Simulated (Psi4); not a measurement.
# A workflow on CH3F (fluoromethane), part 3 of 3

Psi4 1.11. The steps go on from the part before.

### 6 The doublet anion: a structure relaxation at U-wB97X-D/def2-SVPD (density fitting) (run 5)

File ch3f.xyz:

```xyz
5
CH3F
C     -0.052187     0.033862     0.008023
F      1.095026    -0.711105    -0.168749
H     -0.923393    -0.632276    -0.058657
H     -0.101957     0.799856    -0.778158
H     -0.017710     0.509965     0.997675
```

File job.py:

```python
import psi4

psi4.set_memory('1600 MB')
psi4.set_num_threads(1)
psi4.core.set_output_file('output.dat', False)

with open('ch3f.xyz') as f:
    atoms = ''.join(f.readlines()[2:])
molecule = psi4.geometry('-1 2\n' + atoms + 'symmetry c1')

psi4.set_options({
    'basis': 'def2-SVPD',
    'reference': 'uks',
    'geom_maxiter': 50,
})

e_tot = psi4.optimize('WB97X-D')
print(f'WB97X-D energy: {e_tot:.10f} Eh')
molecule.save_xyz_file('final.xyz', False)
```

The run is started by

```bash
python job.py
```

output.dat:

```text
gradient() will perform analytic gradient computation.

   => Loading Basis Set <=

    Name: DEF2-SVPD
    Role: ORBITAL
    Keyword: BASIS

   => WB97X-D: Empirical Dispersion <=

    Chai and Head-Gordon Dispersion Correction

        s6 =       1.000000

         ---------------------------------------------------------
                                   SCF
                              UKS Reference
                        1 Threads,   1525 MiB Core
         ---------------------------------------------------------

  ==> Geometry <==

    Molecular point group: c1
    Full point group: C1

    Geometry (in Angstrom), charge = -1, multiplicity = 2:

       Center              X                  Y                   Z               Mass
    ------------   -----------------  -----------------  -----------------  -----------------
         C           -0.614362882757     0.398940864102     0.094660391920    12.000000000000
         F            0.532850117243    -0.346026135898    -0.082111608080    18.998403162730
         H           -1.485568882757    -0.267197135898     0.027980391920     1.007825032230
         H           -0.664132882757     1.164934864102    -0.691520608080     1.007825032230
         H           -0.579885882757     0.875043864102     1.084312391920     1.007825032230

  Running in c1 symmetry.

  Rotational constants: A =      5.15782  B =      0.86030  C =      0.86020 [cm^-1]
  Rotational constants: A = 154627.46852  B =  25791.22756  C =  25788.17970 [MHz]
  Nuclear repulsion =   37.333975197982816

  Charge       = -1
  Multiplicity = 2
  Electrons    = 19
  Nalpha       = 10
  Nbeta        = 9

  ==> Algorithm <==

  SCF Algorithm Type is DF.
  DIIS enabled.
  MOM disabled.
  Fractional occupation disabled.
  Guess Type is SAD.
  Energy threshold   = 1.00e-08
  Density threshold  = 1.00e-08
  Integral threshold = 1.00e-12

  ==> Primary Basis <==

  Basis Set: DEF2-SVPD
    Blend: DEF2-SVPD
    Number of shells: 29
    Number of basis functions: 67
    Number of Cartesian functions: 71
    Spherical Harmonics?: true
    Max angular momentum: 2

  ==> DFT Potential <==

   => LibXC <=

    Version 7.1.2

   => Composite Functional: WB97X-D <=

    wB97X-D Hyb-GGA Exchange-Correlation Functional

    Deriv               =              1
    GGA                 =           TRUE
    Meta                =          FALSE

    Exchange Hybrid     =           TRUE
    MP2 Hybrid          =          FALSE

   => Exchange-Correlation Functionals <=

    1.0000   wB97X-D range-separated functional

   => Exact (HF) Exchange <=

    0.7780            HF,LR [omega = 0.2000]
    0.2220               HF

   => LibXC Density Thresholds  <==

    XC_HYB_GGA_XC_WB97X_D:  1.00E-14

   => Molecular Quadrature <=

    Radial Scheme          =       TREUTLER
    Pruning Scheme         =           NONE
    Nuclear Scheme         =       TREUTLER

    Blocking Scheme        =         OCTREE
    BS radius alpha        =              1
    Pruning alpha          =              1
    Radial Points          =             75
    Spherical Points       =            302
    Total Points           =         109911
    Total Blocks           =            879
    Max Points             =            256
    Max Functions          =             67
    Weights Tolerance      =       1.00E-15

   => Loading Basis Set <=

    Name: (DEF2-SVPD AUX)
    Role: JKFIT
    Keyword: DF_BASIS_SCF

  ==> Integral Setup <==

  DFHelper Memory: AOs need 0.022 GiB; user supplied 0.909 GiB.
  SCF_SUBTYPE=INCORE selected. In-core MEM_DF algorithm will be used.
  Using in-core AOs.

  ==> MemDFJK: Density-Fitted J/K Matrices <==

    J tasked:                   Yes
    K tasked:                   Yes
    wK tasked:                  Yes
    Omega:                2.000E-01
    Memory [MiB]:               931
    Algorithm:                 Core
    Schwarz Cutoff:           1E-12
    Mask sparsity (%):       0.0000
    Fitting Condition:        1E-10

   => Auxiliary Basis Set <=

  Basis Set: (DEF2-SVPD AUX)
    Blend: DEF2-UNIVERSAL-JKFIT
    Number of shells: 68
    Number of basis functions: 206
    Number of Cartesian functions: 242
    Spherical Harmonics?: true
    Max angular momentum: 4

  Cached 100.0% of DFT collocation blocks in 0.208 [GiB].

  Minimum eigenvalue in the overlap matrix is 6.8086470678E-04.
  Reciprocal condition number of the overlap matrix is 9.2442681859E-05.
    Using symmetric orthogonalization.

  ==> Pre-Iterations <==

  SCF Guess: Superposition of Atomic Densities via on-the-fly atomic UHF (no occupation information).

   -------------------------
    Irrep   Nso     Nmo
   -------------------------
     A         67      67
   -------------------------
    Total      67      67
   -------------------------

  ==> Iterations <==

                           Total Energy        Delta E     RMS |[F,P]|

   @DF-UKS iter SAD:  -139.13589794928365   -1.39136e+02   0.00000e+00
[... 3 lines left out ...]
   @DF-UKS iter   4:  -139.49748607240554   -1.21214e-02   1.15343e-03 ADIIS/DIIS
[... 3 lines left out ...]
   @DF-UKS iter   8:  -139.51851782526515   -2.45467e-03   7.10194e-05 DIIS
[... 3 lines left out ...]
   @DF-UKS iter  12:  -139.51872146529172   -5.24252e-08   6.64577e-07 DIIS
[... 3 lines left out ...]
   @DF-UKS iter  16:  -139.51872146963547   -1.35003e-11   1.01480e-08 DIIS
[... 11 lines left out ...]
   @S^2 Expected:                7.500000000E-01
[... 37 lines left out ...]
    Final Occupation by Irrep:
[... 12 lines left out ...]
    Two-Electron Energy =                 104.4571875747589900
[... 3 lines left out ...]
    Total Energy =                       -139.5187214696357501
[... 100 lines left out ...]
    Weights Tolerance      =       1.00E-15
[... 56 lines left out ...]
	  Convergence Criteria     1.00e-06 *    3.00e-04 *             o    1.20e-03 *             o~
[... 123 lines left out ...]
   @DF-UKS iter   1:  -139.51887270941575   -1.16552e-02   1.71521e-04 ADIIS/DIIS
[... 3 lines left out ...]
   @DF-UKS iter   5:  -139.51895226903827   -2.31839e-06   6.30016e-06 DIIS
[... 3 lines left out ...]
   @DF-UKS iter   9:  -139.51895539488638   -2.13907e-09   6.49275e-08 DIIS
[... 11 lines left out ...]
   @Spin Contamination Metric:   5.365563623E-04
[... 3 lines left out ...]
   @S   Observed:                5.000000000E-01
[... 13 lines left out ...]
    One-Electron Energy =                -268.9192326404817095
[... 3 lines left out ...]
    VV10 Nonlocal Energy =                  0.0000000000000000
[... 26 lines left out ...]
 Dipole Z            :         -0.6588344            0.4764637           -0.1823707
[... 97 lines left out ...]
	   Step    Total Energy     Delta E     Max Force     RMS Force      Max Disp      RMS Disp
[... 93 lines left out ...]
   @DF-UKS iter   0:  -139.51722578558224   -1.39517e+02   1.59255e-04
[... 3 lines left out ...]
   @DF-UKS iter   4:  -139.51895728828035   -1.88923e-08   1.32290e-06 DIIS
[... 3 lines left out ...]
   @DF-UKS iter   8:  -139.51895730391223   -9.84841e-10   3.67152e-08 DIIS
[... 11 lines left out ...]
   @Spin Contamination Metric:   5.361903269E-04
[... 3 lines left out ...]
   @S   Observed:                5.000000000E-01
[... 13 lines left out ...]
    One-Electron Energy =                -268.8083984818229055
[... 3 lines left out ...]
    VV10 Nonlocal Energy =                  0.0000000000000000
[... 26 lines left out ...]
 Dipole Z            :         -0.6612619            0.4776916           -0.1835703
[... 97 lines left out ...]
	   Step    Total Energy     Delta E     Max Force     RMS Force      Max Disp      RMS Disp
[... 93 lines left out ...]
   @DF-UKS iter   0:  -139.51869154819076   -1.39519e+02   1.03043e-04
[... 3 lines left out ...]
   @DF-UKS iter   4:  -139.51896369870434   -8.23572e-08   1.39273e-06 DIIS
[... 3 lines left out ...]
   @DF-UKS iter   8:  -139.51896380585916   -9.11427e-10   3.45396e-08 DIIS
[... 11 lines left out ...]
   @Spin Contamination Metric:   5.360529701E-04
[... 3 lines left out ...]
   @S   Observed:                5.000000000E-01
[... 13 lines left out ...]
    One-Electron Energy =                -268.7905464741761534
[... 3 lines left out ...]
    VV10 Nonlocal Energy =                  0.0000000000000000
[... 26 lines left out ...]
 Dipole Z            :         -0.6602852            0.4774534           -0.1828318
[... 97 lines left out ...]
	   Step    Total Energy     Delta E     Max Force     RMS Force      Max Disp      RMS Disp
[... 93 lines left out ...]
   @DF-UKS iter   0:  -139.51866068363327   -1.39519e+02   1.33530e-04
[... 3 lines left out ...]
   @DF-UKS iter   4:  -139.51896255307130   -1.53040e-07   1.88585e-06 DIIS
[... 3 lines left out ...]
   @DF-UKS iter   8:  -139.51896273652031   -1.96326e-09   4.93846e-08 DIIS
[... 11 lines left out ...]
   @Spin Contamination Metric:   5.362420101E-04
[... 3 lines left out ...]
   @S   Observed:                5.000000000E-01
[... 34 lines left out ...]
    Final Occupation by Irrep:
              A
    DOCC [     9 ]
    SOCC [     1 ]
    NA   [    10 ]
    NB   [     9 ]

  @DF-UKS Final Energy:  -139.51896273661006

   => Energetics <=

    Nuclear Repulsion Energy =             36.9609076312780545
    One-Electron Energy =                -268.7757094325610296
    Two-Electron Energy =                 104.1071514688455295
    DFT Exchange-Correlation Energy =     -11.8108829282668637
    Empirical Dispersion Energy =          -0.0004294759057415
    VV10 Nonlocal Energy =                  0.0000000000000000
    Total Energy =                       -139.5189627366100638

  UHF NO Occupations:
  HONO-2 :    8  A 1.9999171
  HONO-1 :    9  A 1.9999040
  HONO-0 :   10  A 1.0000000
  LUNO+0 :   11  A 0.0000960
  LUNO+1 :   12  A 0.0000829
  LUNO+2 :   13  A 0.0000828
  LUNO+3 :   14  A 0.0000032

Computation Completed

Properties will be evaluated at   0.000000,   0.000000,   0.000000 [a0]

Properties computed using the SCF density matrix

 Multipole Moments:

 ------------------------------------------------------------------------------------
     Multipole            Electronic (a.u.)      Nuclear  (a.u.)        Total (a.u.)
 ------------------------------------------------------------------------------------

 L = 1.  Multiply by 2.5417464519 to convert [e a0] to [Debye]
 Dipole X            :          4.2828605           -3.0965552            1.1863052
 Dipole Y            :         -2.7852014            2.0136015           -0.7716000
 Dipole Z            :         -0.6567866            0.4753151           -0.1814716
 Magnitude           :                                                    1.4267511

 ------------------------------------------------------------------------------------

	total time  =          5 seconds =       0.08 minutes

         ------------------------------------------------------------
                                   SCF GRAD
         ------------------------------------------------------------

  ==> Geometry <==

    Molecular point group: c1
    Full point group: C1

    Geometry (in Angstrom), charge = -1, multiplicity = 2:

       Center              X                  Y                   Z               Mass
    ------------   -----------------  -----------------  -----------------  -----------------
         C           -0.622126141551     0.404523952543     0.095443080996    12.000000000000
         F            0.539384428049    -0.350730155630    -0.082763229216    18.998403162730
         H           -1.497791005444    -0.263931424292     0.027748717706     1.007825032230
         H           -0.674530873723     1.174917915243    -0.693089304352     1.007825032230
         H           -0.588007579023     0.883993202554     1.089077058830     1.007825032230

  Nuclear repulsion =   36.960907631278054

   => Molecular Quadrature <=

    Radial Scheme          =       TREUTLER
    Pruning Scheme         =           NONE
    Nuclear Scheme         =       TREUTLER

    Blocking Scheme        =         OCTREE
    BS radius alpha        =              1
    Pruning alpha          =              1
    Radial Points          =             75
    Spherical Points       =            302
    Total Points           =         109888
    Total Blocks           =            879
    Max Points             =            256
    Max Functions          =             67
    Weights Tolerance      =       1.00E-15

  -Total Gradient:
     Atom            X                  Y                   Z
    ------   -----------------  -----------------  -----------------
       1       -0.000216302043     0.000139362230    -0.000090822858
       2        0.000024581501    -0.000080163785     0.000100121464
       3       -0.000010302692     0.000125959862    -0.000075289744
       4       -0.000120192524    -0.000058407868     0.000112810165
       5        0.000114249174    -0.000080818103     0.000002658712

	total time  =          1 seconds =       0.02 minutes

    			-----------------------------------------

    			 OPTKING 3.0: for geometry optimizations

    			        with contributions from

    			-----------------------------------------

	                            ===> Fragment 1 <==

	 Z (Atomic Numbers)          Masses                          Geom
	       6.000000            12.000000         -1.17564802  0.76443948  0.18036128
	       9.000000            18.998403          1.01928885 -0.66278394 -0.15639984
	       1.000000             1.007825         -2.83041479 -0.49875811  0.05243748
	       1.000000             1.007825         -1.27467861  2.22027308 -1.30974897
	       1.000000             1.007825         -1.11117328  1.67050505  2.05805737

	 - Coordinate -           - BOHR/RAD -       - ANG/DEG -
	 R(1,2)           =         2.639720           1.396880
	 R(1,3)           =         2.085734           1.103723
	 R(1,4)           =         2.085590           1.103647
[... 18 lines of this table left out ...]
	 O(5,1,3,4)       =        -0.932132         -53.407202

	        --- Internal Coordinate Step in ANG or DEG, aJ/ANG or AJ/DEG ---
	-------------------------------------------------------------------------------
	           Coordinate      Previous         Force          Change          New
	           ----------      --------        ------          ------        ------
	               R(1,2)       1.39688       -0.00076       -0.00023       1.39665
	               R(1,3)       1.10372        0.00073        0.00013       1.10385
	               R(1,4)       1.10365        0.00097        0.00020       1.10385
[... 18 lines of this table left out ...]
	           O(5,1,3,4)     -53.40720       -0.00000       -0.05324     -53.46045
	-------------------------------------------------------------------------------

	                                 ==> Convergence Check <==

	Measures of convergence in internal coordinates in au.

	Criteria marked as inactive (o), active & met (*), and active & unmet ( ).

	----------------------------------------------------------------------------------------------
	   Step    Total Energy     Delta E     Max Force     RMS Force      Max Disp      RMS Disp
	----------------------------------------------------------------------------------------------
	  Convergence Criteria     1.00e-06 *    3.00e-04 *             o    1.20e-03 *             o
	----------------------------------------------------------------------------------------------
	     5    -139.51896274    1.07e-06      1.21e-04 *    6.50e-05 o    1.03e-03 *    4.97e-04 o  ~
	----------------------------------------------------------------------------------------------

Next Geometry in Ang
	Fragment 1 (Ang)

	    C  -0.6219254462   0.4043844675   0.0955029575
	    F   0.5393567671  -0.3506787231  -0.0832102820
	    H  -1.4978369675  -0.2639880581   0.0281352884
	    H  -0.6741188705   1.1749608967  -0.6931501116
	    H  -0.5885466545   0.8840949074   1.0891384717

    Final optimized geometry and variables:
    Molecular point group: c1
    Full point group: C1

    Geometry (in Angstrom), charge = -1, multiplicity = 2:

    C           -0.622126141551     0.404523952543     0.095443080996
    F            0.539384428049    -0.350730155630    -0.082763229216
    H           -1.497791005444    -0.263931424292     0.027748717706
    H           -0.674530873723     1.174917915243    -0.693089304352
    H           -0.588007579023     0.883993202554     1.089077058830

[set-up sections that repeat, and orbital energies of the middle runs, are left out above]
```

The script printed:

```text
Some dependencies such as QCElemental have not yet finished migration to pydantic v2. If issues are encountered please downgrade pydantic or upgrade QCElemental as appropriate
	Previous geometry is closer to target in internal coordinates, so using that one.

	Best geometry has RMS(Delta(q)) = 8.26e-08

	Energy ratio indicates iffy step.
	Intrafrag trust radius decreased to   0.25.
	Previous geometry is closer to target in internal coordinates, so using that one.

	Best geometry has RMS(Delta(q)) = 6.88e-07

	Energy has increased in a minimization.
	Energy ratio indicates iffy step.
	Intrafrag trust radius decreased to  0.188.
Optimizer: Optimization complete!
WB97X-D energy: -139.5189627366 Eh
```

Run time: 35 s. Hardware: 1 thread of AMD EPYC 7R43 (Zen 3), shared host; peak memory 0.47 GiB.

Steps, from the record of the run:

```
step  energy from the first frame kept (eV)  largest force (eV/Å)
   0                                 0.0000                0.6127
   1                                -0.0064                0.1409
   2                                -0.0064                0.0553
   3                                -0.0066                0.0291
   4                                -0.0066                0.0140
```

After the run. Bond lengths: C1–F2 1.397 Å, C1–H3 1.104 Å, C1–H4 1.104 Å, C1–H5 1.104 Å. Angles: F2–C1–H3 108.9°, F2–C1–H4 109.0°, F2–C1–H5 108.9°, H3–C1–H4 110.0°, H3–C1–H5 110.0°, H4–C1–H5 110.0°.

### 7 What came out

This closing draws on all 3 parts.

```
                                                               quantity          value
                      run 1, wB97X-D/def2-SVPD: total energy at the end  -139.60513 Eh
                                run 1, wB97X-D/def2-SVPD: dipole moment         1.88 D
                                  run 1, wB97X-D/def2-SVPD: HOMO energy      -11.91 eV
                                  run 1, wB97X-D/def2-SVPD: LUMO energy        2.49 eV
                                run 1, wB97X-D/def2-SVPD: HOMO–LUMO gap       14.40 eV
                            run 1, wB97X-D/def2-SVPD: dispersion energy   -1.09 kJ/mol
                                    doublet cation, run 2: total energy  -139.12237 Eh
              doublet cation, run 2: HOMO energy (highest over α and β)      -21.19 eV
               doublet cation, run 2: LUMO energy (lowest over α and β)      -14.41 eV
                               doublet cation, run 2: dispersion energy   -1.09 kJ/mol
                                            doublet cation, run 2: ⟨S²⟩          0.754
                         doublet cation, run 3: total energy at the end  -139.14730 Eh
              doublet cation, run 3: HOMO energy (highest over α and β)      -20.50 eV
               doublet cation, run 3: LUMO energy (lowest over α and β)      -12.40 eV
                               doublet cation, run 3: dispersion energy   -1.14 kJ/mol
                                            doublet cation, run 3: ⟨S²⟩          0.753
                                     doublet anion, run 4: total energy  -139.51872 Eh
               doublet anion, run 4: HOMO energy (highest over α and β)        2.30 eV
                doublet anion, run 4: LUMO energy (lowest over α and β)        7.44 eV
                                doublet anion, run 4: dispersion energy   -1.09 kJ/mol
                                             doublet anion, run 4: ⟨S²⟩          0.751
                          doublet anion, run 5: total energy at the end  -139.51896 Eh
               doublet anion, run 5: HOMO energy (highest over α and β)        2.29 eV
                doublet anion, run 5: LUMO energy (lowest over α and β)        7.41 eV
                                doublet anion, run 5: dispersion energy   -1.13 kJ/mol
                                             doublet anion, run 5: ⟨S²⟩          0.751
 adiabatic electron affinity (to the doublet anion, no zero-point term)      -2.345 eV
adiabatic ionisation energy (to the doublet cation, no zero-point term)      12.458 eV
```

**Reading.** The adiabatic electron affinity (to the doublet anion, no zero-point term) is −2.34 eV (−54 kcal/mol). A negative value puts this state of the anion above the relaxed parent: the electron is not bound at this level, and such a value depends on the basis. The adiabatic ionisation energy (to the doublet cation, no zero-point term) is 12.46 eV (287 kcal/mol). The optimisation (run 1, wB97X-D/def2-SVPD) took 4 steps and changed the energy by -0.003 eV. At wB97X-D/def2-SVPD: The measured dipole moment is 1.85 D (NIST CCCBDB); the computed value is 0.03 D (1.6 %) too high. The optimisation (doublet cation, run 3) took 10 steps and changed the energy by -0.678 eV.
